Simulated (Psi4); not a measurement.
# SCl2O2 (sulfuryl chloride): HF/cc-pVDZ

Aim: the energy change on altering one bond length of SCl2O2 (sulfuryl chloride) at HF/cc-pVDZ, from 2 runs. Input form: an ASE script.

The calculation is run with Psi4 1.11.

1 further run of the same task is left out (it didn't finish).

**The experiment to reproduce.**

NIST CCCBDB quotes, for the gas: dipole moment 1.81 D.

The results are compared with them further down.

### 1 Starting point

SCl2O2: 5 atoms, total charge 0, spin state singlet. As SMILES, `O=S(=O)(Cl)Cl`. Geometry: relaxed at PBE0-D4/def2-TZVP.

Bond lengths: O1–S2 1.415 Å, S2–O3 1.416 Å, S2–Cl4 2.013 Å, S2–Cl5 2.013 Å. Angles: O1–S2–O3 123.0°, O1–S2–Cl4 107.8°, O1–S2–Cl5 107.8°, O3–S2–Cl4 107.8°, O3–S2–Cl5 107.8°, Cl4–S2–Cl5 100.5°.

### 2 The energy at HF/cc-pVDZ

File run.py:

```python
import numpy as np
from ase.calculators.psi4 import Psi4
from ase import Atoms

mol = Atoms(['O', 'S', 'O', 'Cl', 'Cl'], positions=[
    [0.866100, 0.300300, -1.246600],
    [-0.068500, 0.126800, -0.197800],
    [-1.381700, 0.653700, -0.241000],
    [-0.209600, -1.845200, 0.179900],
    [0.793700, 0.764400, 1.505600],
])
calc = Psi4(atoms=mol, method='hf', basis='cc-pVDZ', memory='1600MB', num_threads=1, charge=0, multiplicity=1, label='cl2o2s')
calc.psi4.set_options({'puream': True, 'e_convergence': 1e-09, 'd_convergence': 1e-08, 'scf_type': 'pk'})
mol.calc = calc

print(f'energy: {mol.get_potential_energy():.6f} eV')
```

Started as:

```console
python run.py
```

cl2o2s.dat:

```text
[...]
  Running in c1 symmetry.
[...]
  Nuclear repulsion =  404.866142157148261
[...]
  Multiplicity = 1
[...]
  Nalpha       = 33
  Nbeta        = 33
[...]
    Number of basis functions: 82
[...]
   @RHF iter   1: -1465.89735151618424    6.67994e-01   9.12670e-03 DIIS/ADIIS
[...]
   @RHF iter  12: -1466.13914064749292   -1.02318e-11   7.86561e-09 DIIS
[...]
    Orbital Energies [Eh]
    ---------------------
    Doubly Occupied:
       1A   -104.899832     2A   -104.899817     3A    -92.303610
       4A    -20.619562     5A    -20.619519     6A    -10.629112
       7A    -10.629080     8A     -9.274966     9A     -8.096536
      10A     -8.096521    11A     -8.092283    12A     -8.092268
      13A     -8.092138    14A     -8.092123    15A     -6.959317
      16A     -6.958575    17A     -6.958439    18A     -1.551223
      19A     -1.429712    20A     -1.211158    21A     -1.165858
      22A     -0.886711    23A     -0.754639    24A     -0.741866
      25A     -0.710906    26A     -0.586252    27A     -0.575230
      28A     -0.572332    29A     -0.547270    30A     -0.519376
      31A     -0.503376    32A     -0.501327    33A     -0.501158
[...]
  @RHF Final Energy: -1466.13914064749292
   => Energetics <=
    Nuclear Repulsion Energy =            404.8661421571482606
    One-Electron Energy =               -2829.8663814918027128
    Two-Electron Energy =                 958.8610986871614159
    Total Energy =                      -1466.1391406474931500
[...]
 Multipole Moments:
 ------------------------------------------------------------------------------------
     Multipole            Electronic (a.u.)      Nuclear  (a.u.)        Total (a.u.)
 ------------------------------------------------------------------------------------
 L = 1.  Multiply by 2.5417464519 to convert [e a0] to [Debye]
 Dipole X            :          0.6364392           -0.4051014            0.2313378
 Dipole Y            :         -1.1773789            0.7495985           -0.4277804
 Dipole Z            :          1.8355522           -1.1689849            0.6665672
 Magnitude           :                                                    0.8251213
[...]
```

On the terminal:

```text
energy: -39895.678122 eV
```

Wall time 26 s (1 thread of Intel Xeon Platinum 8259CL at 2.50GHz (Skylake/Cascade Lake), shared host); peak memory 0.4 GiB.

### 3 The distorted shape, same level

File run_ase.py:

```python
import numpy as np
from ase.calculators.psi4 import Psi4
from ase import Atoms

a = Atoms(['O', 'S', 'O', 'Cl', 'Cl'], positions=[
    [1.035423, 2.666746, -1.699849],
    [0.100823, 2.493246, -0.651049],
    [-1.212377, 3.020146, -0.694249],
    [-0.209600, -1.845200, 0.179900],
    [0.963023, 3.130846, 1.052351],
])
calc = Psi4(atoms=a, method='hf', basis='cc-pVDZ', memory='1600MB', num_threads=1, charge=0, multiplicity=1, label='psi4-calc')
calc.psi4.set_options({'puream': True, 'e_convergence': 1e-09, 'd_convergence': 1e-08, 'scf_type': 'pk'})
a.calc = calc

print(f'energy: {a.get_potential_energy():.6f} eV')
```

Started as:

```console
python run_ase.py
```

psi4-calc.dat:

```text
[...]
  Running in c1 symmetry.
[...]
  Nuclear repulsion =  322.906335693400251
[...]
  Multiplicity = 1
[...]
  Nalpha       = 33
  Nbeta        = 33
[...]
    Number of basis functions: 82
[...]
   @RHF iter   1: -1465.59394888973247    2.94736e-01   9.29096e-03 ADIIS/DIIS
[...]
   @RHF iter  22: -1465.94156776538875    1.36424e-12   3.00317e-09 DIIS
[...]
    Orbital Energies [Eh]
    ---------------------
    Doubly Occupied:
       1A   -104.960014     2A   -104.802227     3A    -92.318851
       4A    -20.698629     5A    -20.698593     6A    -10.687566
       7A    -10.521260     8A     -9.297710     9A     -8.155042
      10A     -8.150291    11A     -8.150086    12A     -7.988409
      13A     -7.985238    14A     -7.985235    15A     -6.981158
      16A     -6.979575    17A     -6.979267    18A     -1.602889
      19A     -1.490213    20A     -1.236883    21A     -0.995746
      22A     -0.935774    23A     -0.791010    24A     -0.767312
      25A     -0.763874    26A     -0.633825    27A     -0.612895
      28A     -0.596955    29A     -0.573817    30A     -0.558346
      31A     -0.413149    32A     -0.413044    33A     -0.331914
[...]
  @RHF Final Energy: -1465.94156776538875
   => Energetics <=
    Nuclear Repulsion Energy =            322.9063356934002513
    One-Electron Energy =               -2665.5822102826878108
    Two-Electron Energy =                 876.7343068238986916
    Total Energy =                      -1465.9415677653887542
[...]
 Multipole Moments:
 ------------------------------------------------------------------------------------
     Multipole            Electronic (a.u.)      Nuclear  (a.u.)        Total (a.u.)
 ------------------------------------------------------------------------------------
 L = 1.  Multiply by 2.5417464519 to convert [e a0] to [Debye]
 Dipole X            :          0.8462134           -0.3294665            0.5167470
 Dipole Y            :          0.6787902            1.8066674            2.4854577
 Dipole Z            :          1.6523300           -1.3714470            0.2808830
 Magnitude           :                                                    2.5540992
[...]
```

Standard output:

```text
energy: -39890.301890 eV
```

Wall time 16 s (1 thread of Intel Xeon Platinum 8259CL at 2.50GHz (Skylake/Cascade Lake), shared host); peak memory 0.39 GiB.

### 4 Summary of results

At HF/cc-pVDZ:

| quantity | value |
| --- | --- |
| first shape: total energy | -1466.13914 Eh |
| first shape: dipole moment | 2.10 D |
| first shape: HOMO energy | -13.64 eV |
| first shape: LUMO energy | 0.95 eV |
| first shape: HOMO–LUMO gap | 14.59 eV |
| distorted shape: total energy | -1465.94157 Eh |
| distorted shape: dipole moment | 6.49 D |
| distorted shape: HOMO energy | -9.03 eV |
| distorted shape: LUMO energy | -5.36 eV |
| distorted shape: HOMO–LUMO gap | 3.68 eV |
| energy change with the S2–Cl4 bond stretched from 2.013 to 4.428 Å | 5.376 eV |

What this shows: One bond (distorted shape) is far stretched, which a spin-restricted single reference describes badly; a broken-symmetry solution may lie lower. With the S2–Cl4 bond stretched from 2.013 to 4.428 Å the energy rises by 5.38 eV (519 kJ/mol). The first shape isn't relaxed at this level, so the change isn't measured from a minimum. A restricted reference can't describe the breaking bond well at this length. The measured dipole moment is 1.81 D (NIST CCCBDB); the computed value is 0.29 D (16 %) too high.
